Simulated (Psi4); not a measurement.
# BH (SMILES [BH]), step by step

Wanted: a geometry optimisation (singlet BH, B3LYP/def2-SVPD), then the energy (doublet BH+, UB3LYP/def2-SVPD), then a structure relaxation (doublet BH+, UB3LYP/def2-SVPD), then the energy (doublet BH−, UB3LYP/def2-SVPD), then a geometry optimisation (doublet BH−, UB3LYP/def2-SVPD) of BH. 

The calculation is run with Psi4 1.11.

**The experiment to reproduce.**

From Huber and Herzberg, Constants of Diatomic Molecules, for the gas: bond length 1.2324 Å.

How close the calculation comes is told below.

## (1) The system as given

The species is BH (2 atoms), meant as a singlet with charge 0. SMILES: `[BH]`. The bond length is the measured one. The run starts from this shape.

Bond lengths: B1–H2 1.232 Å.

## (2) A structure relaxation at B3LYP/def2-SVPD (density fitting) (run 1)

Contents of bh.xyz:

```xyz
2
BH
B      0.000000     0.000000     0.000000
H      0.000000     0.000000     1.232400
```

Contents of job.py:

```python
import psi4

psi4.set_memory(1600000000)
psi4.set_num_threads(1)
psi4.set_output_file('bh.out', False)

with open('bh.xyz') as f:
    atoms = ''.join(f.readlines()[2:])
m = psi4.geometry('0 1\n' + atoms + 'symmetry c1')

psi4.set_options({
    'basis': 'def2-SVPD',
    'reference': 'rks',
})

e_tot, wfn = psi4.optimize("b3lyp", molecule=m, return_wfn=True)
print('E =', round(e_tot, 9))
print(m.to_string(dtype='xyz', units='Angstrom'))
```

Command:

```bash
python job.py
```

bh.out:

```text
[...]
  Running in c1 symmetry.
[...]
  Nuclear repulsion =    2.146937725860111
[...]
  Multiplicity = 1
[...]
  Nalpha       = 3
  Nbeta        = 3
[...]
    Number of basis functions: 28
[...]
   @DF-RKS iter   1:   -25.25879231196615   -3.93082e-01   3.55104e-03 ADIIS/DIIS
[...]
   @DF-RKS iter   5:   -25.26929440021922   -5.25802e-13   1.22098e-09 DIIS
[...]
  @DF-RKS Final Energy:   -25.26929440021922
   => Energetics <=
    Nuclear Repulsion Energy =              2.1283125066644306
    One-Electron Energy =                 -37.1451527164579147
    Two-Electron Energy =                  13.2120984591301411
    DFT Exchange-Correlation Energy =      -3.4645526495558783
    Empirical Dispersion Energy =           0.0000000000000000
    VV10 Nonlocal Energy =                  0.0000000000000000
    Total Energy =                        -25.2692944002192235
[...]
 Multipole Moments:
 ------------------------------------------------------------------------------------
     Multipole            Electronic (a.u.)      Nuclear  (a.u.)        Total (a.u.)
 ------------------------------------------------------------------------------------
 L = 1.  Multiply by 2.5417464519 to convert [e a0] to [Debye]
 Dipole X            :          0.0000000            0.0000000            0.0000000
 Dipole Y            :          0.0000000            0.0000000            0.0000000
 Dipole Z            :         -0.5440080            1.1671355            0.6231275
 Magnitude           :                                                    0.6231275
[...]
  -Total Gradient:
     Atom            X                  Y                   Z
    ------   -----------------  -----------------  -----------------
       1       -0.000000000000     0.000000000000     0.000011747319
       2        0.000000000000    -0.000000000000    -0.000011612916
[...]
```

On the terminal:

```text
Optimizer: Optimization complete!
E = -25.2692944
2
0 1 BH
B                     0.000000000000     0.000000000000    -0.104260573042
H                     0.000000000000     0.000000000000     1.138924365760
```

It took 13 s on 1 thread of Intel Xeon at 2.50GHz (Skylake/Cascade Lake), shared host; peak memory 0.26 GiB.

Step by step:

| step | energy from the first frame kept (eV) | largest force (eV/Å) |
| --- | --- | --- |
| 0 | 0.0000 | 0.2110 |
| 1 | -0.0011 | 0.0218 |
| 2 | -0.0011 | 0.0006 |

After the run. Bond lengths: B1–H2 1.243 Å.

## (3) The doublet cation: the energy at UB3LYP/def2-SVPD (density fitting) (run 2)

Contents of calc.py:

```python
import psi4

psi4.set_memory(1600000000)
psi4.set_num_threads(1)
psi4.set_output_file('bh.out', False)

geom = psi4.geometry("""
1 2
B      0.000000     0.000000    -0.000904
H      0.000000     0.000000     1.242280
symmetry c1
""")

options = {'basis': 'def2-SVPD', 'reference': 'uks'}
psi4.set_options(options)

result = psi4.energy("B3LYP")
print(f'B3LYP energy: {result:.10f} Eh')
```

Command:

```bash
python calc.py
```

bh.out:

```text
[...]
  Running in c1 symmetry.
[...]
  Nuclear repulsion =    2.128314113880166
[...]
  Multiplicity = 2
[...]
  Nalpha       = 3
  Nbeta        = 2
[...]
    Number of basis functions: 28
[...]
   @DF-UKS iter   1:   -24.89677865998191   -3.21116e-02   4.17631e-03 DIIS/ADIIS
[...]
   @DF-UKS iter   7:   -24.91345940401861   -3.78764e-09   2.94121e-07 DIIS
[...]
   @S^2 Observed:                7.522473472E-01
[...]
  @DF-UKS Final Energy:   -24.91345940401861
   => Energetics <=
    Nuclear Repulsion Energy =              2.1283141138801658
    One-Electron Energy =                 -34.8738397067412649
    Two-Electron Energy =                  11.0714553413537828
    DFT Exchange-Correlation Energy =      -3.2393891525112886
    Empirical Dispersion Energy =           0.0000000000000000
    VV10 Nonlocal Energy =                  0.0000000000000000
    Total Energy =                        -24.9134594040186066
[...]
 Multipole Moments:
 ------------------------------------------------------------------------------------
     Multipole            Electronic (a.u.)      Nuclear  (a.u.)        Total (a.u.)
 ------------------------------------------------------------------------------------
 L = 1.  Multiply by 2.5417464519 to convert [e a0] to [Debye]
 Dipole X            :         -0.0000000            0.0000000           -0.0000000
 Dipole Y            :          0.0000000            0.0000000            0.0000000
 Dipole Z            :         -1.0073473            1.1671346            0.1597873
 Magnitude           :                                                    0.1597873
[...]
```

Standard output:

```text
B3LYP energy: -24.9134594040 Eh
```

Wall time 7.9 s (1 thread of Intel Xeon at 2.50GHz (Skylake/Cascade Lake), shared host); peak memory 0.23 GiB.

## (4) The doublet cation: a geometry optimisation at UB3LYP/def2-SVPD (density fitting) (run 3)

Contents of bh.inp:

```
memory 1.6 GB

molecule m {
  1 2
  B      0.000000     0.000000    -0.000904
  H      0.000000     0.000000     1.242280
  units angstrom
  symmetry c1
}

set basis def2-SVPD
set reference uks
set geom_maxiter 50

opt("b3lyp")
print_variables()
```

Command:

```bash
psi4 -n 1 bh.inp bh.out
```

bh.out:

```text
[...]
  Running in c1 symmetry.
[...]
  Nuclear repulsion =    2.128314113880166
[...]
  Multiplicity = 2
[...]
  Nalpha       = 3
  Nbeta        = 2
[...]
    Number of basis functions: 28
[...]
   @DF-UKS iter   1:   -24.89677865998191   -3.21116e-02   4.17631e-03 DIIS/ADIIS
[...]
   @DF-UKS iter   6:   -24.91369046313706   -2.20268e-13   1.89253e-09 DIIS
[...]
   @S^2 Observed:                7.519480627E-01
[...]
  @DF-UKS Final Energy:   -24.91369046313706
   => Energetics <=
    Nuclear Repulsion Energy =              2.1714761261965871
    One-Electron Energy =                 -34.9455706222027018
    Two-Electron Energy =                  11.1053398254646538
    DFT Exchange-Correlation Energy =      -3.2449357925955984
    Empirical Dispersion Energy =           0.0000000000000000
    VV10 Nonlocal Energy =                  0.0000000000000000
    Total Energy =                        -24.9136904631370584
[...]
  -Total Gradient:
     Atom            X                  Y                   Z
    ------   -----------------  -----------------  -----------------
       1       -0.000000000000    -0.000000000000     0.000030927709
       2       -0.000000000000    -0.000000000000    -0.000030813789
[...]
```

The script printed:

```text
Optimizer: Optimization complete!
```

Wall time 16 s (1 thread of Intel Xeon at 2.50GHz (Skylake/Cascade Lake), shared host); peak memory 0.26 GiB.

The path in brief:

| step | energy from the first frame kept (eV) | largest force (eV/Å) |
| --- | --- | --- |
| 0 | 0.0000 | 0.4993 |
| 1 | -0.0063 | 0.0232 |
| 2 | -0.0063 | 0.0016 |

After the run. Bond lengths: B1–H2 1.218 Å.

## (5) The doublet anion: a single-point energy at UB3LYP/def2-SVPD (density fitting) (run 4)

Contents of job.inp:

```
memory 1600 MB

molecule m {
  -1 2
  B      0.000000     0.000000    -0.000904
  H      0.000000     0.000000     1.242280
  symmetry c1
}

set basis def2-SVPD
set reference uks

energy('b3lyp')
```

Command:

```bash
psi4 -i job.inp -o job.out -n 1
```

job.out:

```text
[...]
  Running in c1 symmetry.
[...]
  Nuclear repulsion =    2.128314113880166
[...]
  Multiplicity = 2
[...]
  Nalpha       = 4
  Nbeta        = 3
[...]
    Number of basis functions: 28
[...]
   @DF-UKS iter   1:   -25.16313941556077   -2.98472e-01   1.04721e-02 DIIS/ADIIS
[...]
   @DF-UKS iter   7:   -25.26897465662068   -2.24234e-08   8.62341e-07 DIIS
[...]
   @S^2 Observed:                7.568944628E-01
[...]
  @DF-UKS Final Energy:   -25.26897465662068
   => Energetics <=
    Nuclear Repulsion Energy =              2.1283141138801658
    One-Electron Energy =                 -38.9393833424187079
    Two-Electron Energy =                  15.1785711586885181
    DFT Exchange-Correlation Energy =      -3.6364765867706601
    Empirical Dispersion Energy =           0.0000000000000000
    VV10 Nonlocal Energy =                  0.0000000000000000
    Total Energy =                        -25.2689746566206814
[...]
 Multipole Moments:
 ------------------------------------------------------------------------------------
     Multipole            Electronic (a.u.)      Nuclear  (a.u.)        Total (a.u.)
 ------------------------------------------------------------------------------------
 L = 1.  Multiply by 2.5417464519 to convert [e a0] to [Debye]
 Dipole X            :         -0.0000000            0.0000000           -0.0000000
 Dipole Y            :          0.0000000            0.0000000            0.0000000
 Dipole Z            :         -0.4688764            1.1671346            0.6982582
 Magnitude           :                                                    0.6982582
[...]
```

Run time: 7.8 s. Hardware: 1 thread of Intel Xeon at 2.50GHz (Skylake/Cascade Lake), shared host; peak memory 0.23 GiB.

## (6) The doublet anion: a geometry optimisation at UB3LYP/def2-SVPD (density fitting) (run 5)

Contents of calc.dat:

```
memory 1600 MB

molecule m {
  -1 2
  B
  H 1 1.243184
  symmetry c1
}

set basis def2-SVPD
set reference uks
set geom_maxiter 50

e_tot, wfn = optimize("b3lyp", return_wfn=True)
print_variables()
```

Command:

```bash
psi4 -i calc.dat -o calc.out -n 1
```

calc.out:

```text
[...]
  Running in c1 symmetry.
[...]
  Nuclear repulsion =    2.128314113880166
[...]
  Multiplicity = 2
[...]
  Nalpha       = 4
  Nbeta        = 3
[...]
    Number of basis functions: 28
[...]
   @DF-UKS iter   1:   -25.16313943030371   -2.98472e-01   1.04721e-02 DIIS/ADIIS
[...]
   @DF-UKS iter   7:   -25.26910049990140   -1.02673e-12   3.51543e-09 DIIS
[...]
   @S^2 Observed:                7.568086003E-01
[...]
  @DF-UKS Final Energy:   -25.26910049990140
   => Energetics <=
    Nuclear Repulsion Energy =              2.0938156286848493
    One-Electron Energy =                 -38.8756528139927298
    Two-Electron Energy =                  15.1458788135554592
    DFT Exchange-Correlation Energy =      -3.6331421281489833
    Empirical Dispersion Energy =           0.0000000000000000
    VV10 Nonlocal Energy =                  0.0000000000000000
    Total Energy =                        -25.2691004999014019
[...]
  -Total Gradient:
     Atom            X                  Y                   Z
    ------   -----------------  -----------------  -----------------
       1        0.000000000000    -0.000000000000     0.000084846591
       2        0.000000000000     0.000000000000    -0.000084678325
[...]
    Final optimized geometry and variables:
    Molecular point group: c1
    Full point group: C_inf_v
    Geometry (in Angstrom), charge = -1, multiplicity = 2:
    B
    H             1    1.263667
  Variable Map:
  ----------------------------------------------------------------------------
  "CURRENT ENERGY"              =>     -25.269100499901
  "CURRENT REFERENCE ENERGY"    =>     -25.269100499901
  "DD SOLVATION ENERGY"         =>       0.000000000000
  "DFT FUNCTIONAL TOTAL ENERGY" =>     -25.269100499901
  "DFT TOTAL ENERGY"            =>     -25.269100499901
  "DFT VV10 ENERGY"             =>       0.000000000000
[...]
```

The script printed:

```text
Optimizer: Optimization complete!
```

Run time: 16 s. Hardware: 1 thread of Intel Xeon at 2.50GHz (Skylake/Cascade Lake), shared host; peak memory 0.26 GiB.

Steps, from the record of the run:

| step | energy from the first frame kept (eV) | largest force (eV/Å) |
| --- | --- | --- |
| 0 | 0.0000 | 0.3365 |
| 1 | -0.0032 | 0.0753 |
| 2 | -0.0034 | 0.0044 |

After the run. Bond lengths: B1–H2 1.264 Å.

## (7) Summary of results

| quantity | value |
| --- | --- |
| run 1, B3LYP/def2-SVPD: total energy at the end | -25.26929 Eh |
| run 1, B3LYP/def2-SVPD: dipole moment | 1.58 D |
| run 1, B3LYP/def2-SVPD: HOMO energy | -6.48 eV |
| run 1, B3LYP/def2-SVPD: LUMO energy | -2.61 eV |
| run 1, B3LYP/def2-SVPD: HOMO–LUMO gap | 3.87 eV |
| run 1, B3LYP/def2-SVPD: bond length | 1.243 Å |
| doublet cation, run 2: total energy | -24.91346 Eh |
| doublet cation, run 2: HOMO energy (highest over α and β) | -17.74 eV |
| doublet cation, run 2: LUMO energy (lowest over α and β) | -12.67 eV |
| doublet cation, run 2: ⟨S²⟩ | 0.752 |
| doublet cation, run 3: total energy at the end | -24.91369 Eh |
| doublet cation, run 3: HOMO energy (highest over α and β) | -17.78 eV |
| doublet cation, run 3: LUMO energy (lowest over α and β) | -12.66 eV |
| doublet cation, run 3: bond length | 1.218 Å |
| doublet cation, run 3: ⟨S²⟩ | 0.752 |
| doublet anion, run 4: total energy | -25.26897 Eh |
| doublet anion, run 4: HOMO energy (highest over α and β) | 2.59 eV |
| doublet anion, run 4: LUMO energy (lowest over α and β) | 4.72 eV |
| doublet anion, run 4: ⟨S²⟩ | 0.757 |
| doublet anion, run 5: total energy at the end | -25.26910 Eh |
| doublet anion, run 5: HOMO energy (highest over α and β) | 2.59 eV |
| doublet anion, run 5: LUMO energy (lowest over α and β) | 4.71 eV |
| doublet anion, run 5: bond length | 1.264 Å |
| doublet anion, run 5: ⟨S²⟩ | 0.757 |
| adiabatic electron affinity (to the doublet anion, no zero-point term) | -0.005 eV |
| adiabatic ionisation energy (to the doublet cation, no zero-point term) | 9.676 eV |

**Reading.** The adiabatic electron affinity (to the doublet anion, no zero-point term) is −0.01 eV (−0.5 kJ/mol). A negative value puts this state of the anion above the relaxed parent: the electron is not bound at this level, and such a value depends on the basis. The adiabatic ionisation energy (to the doublet cation, no zero-point term) is 9.68 eV (934 kJ/mol). The optimisation (run 1, B3LYP/def2-SVPD) took 3 steps and changed the energy by -0.001 eV. At B3LYP/def2-SVPD: The measured bond length is 1.232 Å (Huber and Herzberg, Constants of Diatomic Molecules); the computed value is 0.011 Å (0.9 %) too high. The optimisation (doublet cation, run 3) took 3 steps and changed the energy by -0.006 eV.
